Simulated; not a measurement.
# One shape, several levels: quartet OH

Aim: a comparison of 6 runs (UPBE0/3-21G, UB2PLYP/cc-pVDZ, UCAM-B3LYP/cc-pVDZ, UMP2/cc-pVDZ, UCCSDT/3-21G, UCCSDT(Q)/cc-pVDZ) of quartet OH. 

The results are computed with an electronic-structure code.

60 further runs of the same task are left out: 60 set aside as unsound or not needed.

**What is known from experiment.**

The best established values for the free radical concern the A ²Σ⁺–X ²Π transition. Comb-referenced laser-induced fluorescence on a cold molecular beam puts the v = 0 origin of A at 971954529.2 MHz for ¹⁶OH and at 973940524.8 MHz for ¹⁶OD, the latter with errors of 0.021 and 0.062 MHz [1]. These are origins of an effective Hamiltonian written in N². The stretch is softer in A than in X, so zero-point energy lowers the origin by roughly 280 cm⁻¹ in OH and 200 cm⁻¹ in OD relative to the difference between the potential minima.

For OD, a fit to earlier term values gives 32528.873 cm⁻¹, counted from the lowest X level [2]. This is about 42 cm⁻¹ above the beam value because the zero of energy differs.

The rotational constants of A (v = 0) are 508601.5809 ± 0.0053 MHz for OH and 271124.841 ± 0.013 MHz for OD [1]. For X (v = 0), a global fit from earlier work gives 555661.4693 and 296158.6891 MHz [1], while another set based on earlier data has 18.5504 and 9.8831 cm⁻¹ [2]. The two OH values differ by about 0.016 cm⁻¹, probably through the form of the Hamiltonian. The spin-orbit constant of X in OH, also from earlier data, is −139.0746 cm⁻¹ [2].

Hyperfine constants of A (v = 0) come from fits that join the beam lines to earlier splittings. For the proton, b_F is 772.077 ± 0.026 MHz and c is 161.732 ± 0.068 MHz; for the deuteron they are 118.468 ± 0.020 and 24.863 ± 0.056 MHz, with eQq₀ = 0.277 ± 0.026 MHz [1]. The ratios of H to D, near 6.5, are those expected from the nuclear moments.

The D ²Σ⁻ state was measured by vacuum-ultraviolet Fourier-transform absorption in discharges through water vapour and helium. Counted from the lowest X level, its v = 0 and v = 1 origins are 81798.3457 ± 0.0084 and 84361.745 ± 0.033 cm⁻¹ in OH, and 81904.8700 ± 0.0092 and 83813.5024 ± 0.0059 cm⁻¹ in OD [2]. The vibrational intervals are thus 2563.40 and 1908.63 cm⁻¹. In OD, B is 8.22893 ± 0.00045 cm⁻¹ for v = 0 and 8.0568 ± 0.0059 cm⁻¹ for v = 1 [2].

Matrix values are less direct. The OH stretch lies at 3548.5 cm⁻¹ in irradiated, carbon-doped solid argon at 10 K [4]. A harmonic frequency for the free radical should be roughly 190 cm⁻¹ higher, mostly through anharmonicity, with some 20 cm⁻¹ due to the matrix. In solid neon at 7 K, OH from photolysed trace water shows sharp lines at 308 and 283 nm [3], which match the 0–0 and 1–0 bands of A–X.

The most doubtful value for structural comparison is B = 15.201 ± 0.014 cm⁻¹ for D (v = 0) in OH, a locally perturbed level fitted with higher-order terms [2]. It is about two per cent below what mass scaling from OD gives.

Sources

[1] "Precision spectra of $A\, ^2\Sigma^+,v'=0 \leftarrow X\, ^2\Pi_{3/2},v''=0,J''=3/2$ transitions in $^{16}$OH and $^{16}$OD" (2018, arXiv:1805.10194)
[2] "High-resolution one-photon absorption spectroscopy of the $D\,{}^2\Sigma^- \leftarrow X\,{}^2\Pi$ system of radical OH and OD" (2017, arXiv:1709.02509)
[3] "Can neutral and ionized PAHs be carriers of the UV extinction bump and the diffuse interstellar bands?" (2011, arXiv:1108.2972)
[4] "Laboratory experiments on the low temperature formation of carbonaceous grains in the ISM" (2017, arXiv:1710.08445)

This is context; the session makes no direct comparison.

### Step 1. The structure to begin with

OH: 2 atoms, total charge 0, spin state quartet. SMILES of the parent species: `[OH]`. The coordinates come from a PBE0-D4/def2-TZVP relaxation. That shape belongs to the parent species and isn't relaxed for this state.

Bond lengths: O1–H2 0.973 Å.

### Step 2. The energy at UPBE0/3-21G (run 1)

Contents of run.yaml:

```yaml
crystal:
  periodic: [false, false, false]
  atoms:
    - symbol: O
      position_ang: [0.415880, -0.133150, 0.214550]
    - symbol: H
      position_ang: [-0.415880, 0.133150, -0.214550]
basis:
  gaussian:
    orbitals: 3-21G.json
magnetization:
  spin_polarized: true
  initial_magnetization: 3
hamiltonian:
  xc: pbe0
accuracy: high
```

The basis set 3-21G is read from a file made from the Basis Set Exchange's data (not shown).

Command:

```sh
$ dft run run.yaml --threads 1 --pin off --max-ram 3480MiB --events-out events.jsonl --progress --plain --runs-dir runs
```

Log:

```text
Warning: RAYON_NUM_THREADS=1 ignored (pool sized by the plan → 1); use --threads N
Functional definition: PBE0
  name "PBE0"
  parameter a = 0.25
  parameter kappa = 0.804
  parameter beta = 0.06672455060314922
  exchange = (1 - a)*pbe_x(kappa = kappa, mu = beta*pi^2/3) + a*exact_x
  correlation = pbe_c(beta = beta)
150 factors; integrals over basis functions are off by at most 5.3e-9 eV
mean field evaluation 1: about -2038.3842 eV, gradient 7.2e0 eV
mean field evaluation 2: about -2038.6395 eV, gradient 4.2e0 eV
mean field evaluation 4: about -2038.6895 eV, gradient 3.1e-1 eV
mean field evaluation 8: about -2038.6879 eV, gradient 9.5e-3 eV
mean field evaluation 16: about -2038.6879 eV, gradient 2.5e-8 eV
mean field -2038.68787145 eV, -74.9203974036 hartree, gradient 2.5e-8 eV, S^2 3.751113; 0 other end points of the search recorded, 0 dependent functions left out
reference -2038.68787250 eV, -74.9203974419 hartree; 6, 3 occupied and 5, 8 virtual orbitals, 150 factors
Total energy: -2038.68787250 eV, -74.9203974419 hartree
```

Wall time 0.4 s (1 thread of Arm Neoverse V1, shared host).

### Step 3. The energy at UB2PLYP/cc-pVDZ (run 2)

Contents of input.yaml:

```yaml
crystal:
  periodic: [false, false, false]
  atoms:
    - {symbol: O, position_ang: [0.415880, -0.133150, 0.214550]}
    - {symbol: H, position_ang: [-0.415880, 0.133150, -0.214550]}
basis:
  gaussian:
    orbitals: cc-pVDZ
magnetization:
  spin_polarized: true
  initial_magnetization: 3
hamiltonian:
  xc: {name: B2PLYP}
correlation:
  frozen_orbitals: {H: 0, O: 1}
accuracy: high
```

Command:

```sh
$ dft run input.yaml --threads 1 --pin off --max-ram 3480MiB --events-out events.jsonl --progress --plain --runs-dir runs
```

Log, cut to the lines that bear on the results:

```text
Warning: RAYON_NUM_THREADS=1 ignored (pool sized by the plan → 1); use --threads N
Functional definition: B2PLYP
  name "B2PLYP"
[...]
305 factors; integrals over basis functions are off by at most 2.2e-9 eV
[...]
mean field -2050.21283906 eV, -75.3439321511 hartree, gradient 5.1e-8 eV, S^2 3.753842; 0 other end points of the search recorded, 0 dependent functions left out
1 core orbitals not correlated: weight in the atoms' cores, before any rotation towards them, 1.000 or more for the frozen orbitals, at most 0.000 for the correlated occupied ones
reference -2050.21285620 eV, -75.3439327810 hartree; 5, 2 occupied and 13, 16 virtual orbitals, 305 factors
second order -3.56900781 eV of doubles, -0.00000000 eV of singles
Total energy: -2051.17648831 eV, -75.3793456079 hartree
```

Run time: 0.56 s. Hardware: 1 thread of Arm Neoverse V1, shared host.

Run 3 isn't shown in full; the table further down has it.

### Step 4. The energy at UMP2/cc-pVDZ (run 4)

Contents of job.yaml:

```yaml
crystal:
  periodic: [false, false, false]
  atoms:
    - {symbol: O, position_ang: [0.415880, -0.133150, 0.214550]}
    - {symbol: H, position_ang: [-0.415880, 0.133150, -0.214550]}
basis:
  gaussian:
    orbitals: cc-pVDZ
magnetization:
  spin_polarized: true
  initial_magnetization: 3
accuracy: high
correlation:
  method: mp2
  frozen_orbitals: {H: 0, O: 1}
```

Command:

```sh
$ dft run job.yaml --threads 1 --pin off --max-ram 3480MiB --events-out events.jsonl --progress --plain --runs-dir runs
```

Log:

```text
Warning: RAYON_NUM_THREADS=1 ignored (pool sized by the plan → 1); use --threads N
Functional definition: HF
  name "HF"
  exchange = exact_x
  correlation = 0
305 factors; integrals over basis functions are off by at most 2.2e-9 eV
mean field evaluation 1: about -2043.8052 eV, gradient 1.4e1 eV
mean field evaluation 2: about -2043.8056 eV, gradient 1.4e1 eV
mean field evaluation 4: about -2044.8126 eV, gradient 1.4e0 eV
mean field evaluation 8: about -2044.8322 eV, gradient 7.7e-5 eV
mean field -2044.83217643 eV, -75.1461964467 hartree, gradient 8.7e-9 eV, S^2 3.757477; 0 other end points of the search recorded, 0 dependent functions left out
1 core orbitals not correlated: weight in the atoms' cores, before any rotation towards them, 1.000 or more for the frozen orbitals, at most 0.000 for the correlated occupied ones
reference -2044.83217643 eV, -75.1461964467 hartree; 5, 2 occupied and 13, 16 virtual orbitals, 305 factors
second order -3.03449859 eV of doubles, -0.00000000 eV of singles
Total energy: -2047.86667502 eV, -75.2577122129 hartree
```

Run time: 0.08 s. Hardware: 1 thread of Arm Neoverse V1, shared host.

Run 5 isn't shown in full; the table further down has it.

### Step 5. A single-point energy at UCCSDT(Q)/cc-pVDZ (run 6)

Contents of molecule.yaml:

```yaml
basis:
  gaussian:
    orbitals: cc-pVDZ
crystal:
  periodic: [false, false, false]
  atoms:
    - {symbol: O, position_ang: [0.415880, -0.133150, 0.214550]}
    - {symbol: H, position_ang: [-0.415880, 0.133150, -0.214550]}
magnetization:
  spin_polarized: true
  initial_magnetization: 3
correlation:
  method: ccsdt_q
  frozen_orbitals: {H: 0, O: 1}
accuracy: high
scf:
  omitted_lower_state_checks: [cluster_reference, increment]
```

Command:

```sh
$ dft run molecule.yaml --threads 1 --pin off --max-ram 3480MiB --events-out events.jsonl --progress --plain --runs-dir runs
```

Log:

```text
Warning: RAYON_NUM_THREADS=1 ignored (pool sized by the plan → 1); use --threads N
[... 11 lines left out ...]
1 core orbitals not correlated: weight in the atoms' cores, before any rotation towards them, 1.000 or more for the frozen orbitals, at most 0.000 for the correlated occupied ones
[... 21 lines left out ...]
Total energy: -2048.38211961 eV, -75.2766544524 hartree
Checks for a lower state left out: cluster_reference, increment
```

Wall time 1.8 s (1 thread of Arm Neoverse V1, shared host).

### Step 6. All runs side by side

```csv
run,level,frozen core orbitals,energy (Eh),⟨S²⟩,wall time
1,UPBE0/3-21G,–,-74.920397,3.751,0.4 s
2,UB2PLYP/cc-pVDZ,1,-75.379346,3.754,0.56 s
3,UCAM-B3LYP/cc-pVDZ,–,-75.412883,3.752,0.62 s
4,UMP2/cc-pVDZ,1,-75.257712,3.757,0.08 s
5,UCCSDT/3-21G,1,-74.769039,3.754,0.64 s
6,UCCSDT(Q)/cc-pVDZ,1,-75.276654,3.757,1.8 s
```

### Step 7. Summary of results

| quantity | value |
| --- | --- |
| run 6: total energy | -75.27665 Eh |
| run 6: correlation energy (1 core orbital frozen) | -130.5 mEh |
| run 6: ⟨S²⟩ of the reference determinant | 3.757 |
| run 6: T1 diagnostic | 0.006 |

**Reading.** Totals of different functionals can't be ranked against each other. All runs together took 4 s, the longest 1.8 s.
